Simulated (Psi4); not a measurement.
# SiH3Cl (chlorosilane): wB97X-V/aug-cc-pVDZ

Aim: the vertical singlet–triplet gap of SiH3Cl (chlorosilane) at wB97X-V/aug-cc-pVDZ, from 2 runs. 

The calculation is run with Psi4 1.11.

**Measured values to compare with.**

NIST CCCBDB quotes, for the gas: dipole moment 1.31 D.

The runs below are set against these values where they give the same quantity.

## (1) The system as given

SiH3Cl: 5 atoms, total charge 0, spin state singlet. SMILES: `[SiH3]Cl`. The shape is that of a PBE0-D4/def2-TZVP optimisation.

Bond lengths: Si1–Cl2 2.054 Å, Si1–H3 1.481 Å, Si1–H4 1.481 Å, Si1–H5 1.481 Å. Angles: Cl2–Si1–H3 108.5°, Cl2–Si1–H4 108.5°, Cl2–Si1–H5 108.5°, H3–Si1–H4 110.4°, H3–Si1–H5 110.4°, H4–Si1–H5 110.4°.

## (2) The energy at wB97X-V/aug-cc-pVDZ

Input file input.inp:

```
memory 1.6 GB

molecule {
  0 1
  Si
  Cl 1 2.053528
  H 1 1.480811 2 108.52006
  H 1 1.480713 3 110.40053 2 118.82183
  H 1 1.480741 4 110.40279 3 -122.35535
  symmetry c1
  no_reorient
  no_com
}

set {
  basis aug-cc-pVDZ
  puream true
  e_convergence 1e-09
  d_convergence 1e-08
  scf_type pk
  dft_radial_points 99
  dft_spherical_points 590
}

e, wfn = energy("wb97x-v", return_wfn=True)
```

Launch:

```
psi4 -n 1 input.inp input.out
```

input.out (excerpt; [...] marks lines left out):

```text
[...]
  Running in c1 symmetry.
[...]
  Nuclear repulsion =   86.337215321906783
[...]
  Multiplicity = 1
[...]
  Nalpha       = 17
  Nbeta        = 17
[...]
    Number of basis functions: 81
[...]
   @RKS iter   1:  -751.40261309247273   -3.49596e-01   1.79712e-03 ADIIS/DIIS
[...]
   @RKS iter  10:  -751.41851221486354   -1.81899e-12   1.20716e-09 DIIS
[...]
    Orbital Energies [Eh]
    ---------------------
    Doubly Occupied:
       1A   -101.529526     2A    -66.204347     3A     -9.559738
       4A     -7.312682     5A     -7.306128     6A     -7.306128
       7A     -5.440009     8A     -3.792665     9A     -3.788695
      10A     -3.788695    11A     -0.962681    12A     -0.677145
      13A     -0.498518    14A     -0.495430    15A     -0.495423
      16A     -0.420360    17A     -0.420354
[...]
  @RKS Final Energy:  -751.41851221486354
   => Energetics <=
    Nuclear Repulsion Energy =             86.3372153219067826
    One-Electron Energy =               -1209.9509806706312247
    Two-Electron Energy =                 409.6745025020816797
    DFT Exchange-Correlation Energy =     -37.6206170153957018
    Empirical Dispersion Energy =           0.0000000000000000
    VV10 Nonlocal Energy =                  0.1413676471749363
    Total Energy =                       -751.4185122148636538
[...]
 Multipole Moments:
 ------------------------------------------------------------------------------------
     Multipole            Electronic (a.u.)      Nuclear  (a.u.)        Total (a.u.)
 ------------------------------------------------------------------------------------
 L = 1.  Multiply by 2.5417464519 to convert [e a0] to [Debye]
 Dipole X            :          0.0000143           -0.0000018            0.0000125
 Dipole Y            :         -0.0002456            0.0001725           -0.0000731
 Dipole Z            :          4.6828145           -5.2501854           -0.5673709
 Magnitude           :                                                    0.5673709
[...]
```

It took 92 s on 1 thread of Intel Xeon Platinum 8259CL at 2.50GHz (Skylake/Cascade Lake), shared host; peak memory 1.1 GiB.

## (3) The triplet at the same level

Input file clh3si.json:

```json
{
  "schema_name": "qcschema_input",
  "schema_version": 1,
  "molecule": {
    "schema_name": "qcschema_molecule",
    "schema_version": 2,
    "symbols": ["Si", "Cl", "H", "H", "H"],
    "geometry": [-0.21164933, 0.03514891, -0.05839254, 3.47388353, -0.97037436, 0.62342065, -1.79694057, -0.92275327, 2.03920346, -1.01043656, -1.10681259, -2.48480088, -0.36055974, 2.82589645, -0.19785433],
    "molecular_charge": 0,
    "molecular_multiplicity": 3,
    "fix_symmetry": "c1",
    "fix_com": true,
    "fix_orientation": true
  },
  "driver": "energy",
  "model": {
    "method": "wb97x-v",
    "basis": "aug-cc-pVDZ"
  },
  "keywords": {
    "reference": "uks",
    "puream": true,
    "e_convergence": 1e-09,
    "d_convergence": 1e-08,
    "scf_type": "pk",
    "dft_radial_points": 99,
    "dft_spherical_points": 590,
    "maxiter": 100
  }
}
```

Launch:

```
psi4 --qcschema clh3si.json -n 1 --memory 1600MB
```

stdout (excerpt; [...] marks lines left out):

```text
[...]
  Running in c1 symmetry.
[...]
  Nuclear repulsion =   86.337218276030725
[...]
  Multiplicity = 3
[...]
  Nalpha       = 18
  Nbeta        = 16
[...]
    Number of basis functions: 81
[...]
   @UKS iter   1:  -751.12003784649585   -6.70207e-02   1.89836e-03 ADIIS/DIIS
[...]
   @UKS iter  29:  -751.14388272726194   -1.39835e-11   5.06921e-09 DIIS
[...]
   @S^2 Observed:                2.008572261E+00
[...]
    Orbital Energies [Eh]
    ---------------------
    Alpha Occupied:
       1A   -101.617532     2A    -66.185036     3A     -9.647192
       4A     -7.405980     5A     -7.395231     6A     -7.389821
       7A     -5.425789     8A     -3.778261     9A     -3.776071
      10A     -3.773274    11A     -1.047043    12A     -0.708725
      13A     -0.567404    14A     -0.557726    15A     -0.532398
      16A     -0.487970    17A     -0.455341    18A     -0.154513
    Alpha Virtual:
      19A      0.031949    20A      0.053104    21A      0.053983
      22A      0.072663    23A      0.078534    24A      0.082072
      25A      0.095293    26A      0.121730    27A      0.125572
[...]
  @UKS Final Energy:  -751.14388272726194
   => Energetics <=
    Nuclear Repulsion Energy =             86.3372182760307254
    One-Electron Energy =               -1208.5539960814739970
    Two-Electron Energy =                 408.4852062611159909
    DFT Exchange-Correlation Energy =     -37.5529491209936950
    Empirical Dispersion Energy =           0.0000000000000000
    VV10 Nonlocal Energy =                  0.1406379380591664
    Total Energy =                       -751.1438827272619392
[...]
 Multipole Moments:
 ------------------------------------------------------------------------------------
     Multipole            Electronic (a.u.)      Nuclear  (a.u.)        Total (a.u.)
 ------------------------------------------------------------------------------------
 L = 1.  Multiply by 2.5417464519 to convert [e a0] to [Debye]
 Dipole X            :        -52.3918799           52.9249925            0.5331126
 Dipole Y            :         14.9899292          -15.2079488           -0.2180196
 Dipole Z            :         -8.9140621            9.1372037            0.2231416
 Magnitude           :                                                    0.6176842
[...]
```

The result, in JSON:

```text
{
 "driver": "energy",
 "model": {
  "method": "wb97x-v",
  "basis": "aug-cc-pVDZ"
 },
 "success": true,
 "return_result": -751.1438827272619,
 "properties": {
  "calcinfo_nbasis": 81,
  "calcinfo_nmo": 81,
  "calcinfo_nalpha": 18,
  "calcinfo_nbeta": 16,
  "calcinfo_natom": 5,
  "nuclear_repulsion_energy": 86.33721827603073,
  "return_energy": -751.1438827272619,
  "scf_one_electron_energy": -1208.553996081474,
  "scf_two_electron_energy": 408.485206261116,
  "scf_vv10_energy": 0.1406379380591664,
  "scf_xc_energy": -37.552949120993695,
  "scf_dipole_moment": [0.5331126233373595, -0.21801957298869645, 0.2231416124478951],
  "scf_total_energy": -751.1438827272619,
  "scf_iterations": 29
 }
}
```

It took 4 min on 1 thread of Intel Xeon Platinum 8259CL at 2.50GHz (Skylake/Cascade Lake), shared host; peak memory 1.1 GiB.

## (4) Results

At wB97X-V/aug-cc-pVDZ:

| quantity | value |
| --- | --- |
| singlet: total energy | -751.41851 Eh |
| singlet: dipole moment | 1.44 D |
| singlet: HOMO energy | -11.44 eV |
| singlet: LUMO energy | 1.01 eV |
| singlet: HOMO–LUMO gap | 12.45 eV |
| triplet: total energy | -751.14388 Eh |
| triplet: dipole moment | 1.57 D |
| triplet: HOMO energy (highest over α and β) | -4.20 eV |
| triplet: ⟨S²⟩ | 2.009 |
| vertical energy of the triplet above the singlet | 7.473 eV |

**Reading.** At this shape the triplet lies 7.47 eV (721 kJ/mol) above the singlet. At wB97X-V/aug-cc-pVDZ: Experiment gives 1.31 D for the dipole moment (NIST CCCBDB), so the computed value is 0.13 D (10 %) too high.
